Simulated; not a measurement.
**Question.** Mo (bcc (W type), Im-3m) is relaxed with r²SCAN+D4 (plane waves, PAW). What lattice parameters of the conventional cell result?

**Answer.** a = 3.144 Å.

Measured, for comparison: a (Å) 3.141 [static lattice; 0 K; as given in Daniel Mejia-Rodriguez, S. B. Trickey, Physical review. B. (2018), arXiv:1807.09216] against 3.144. The calculation is for a static lattice.

The r²SCAN+D4 relaxation kept the symmetry of its start. No spin polarisation was allowed. The pairwise dispersion correction was not fitted to metals.

Potentials: the later of the program's two PAW sets.
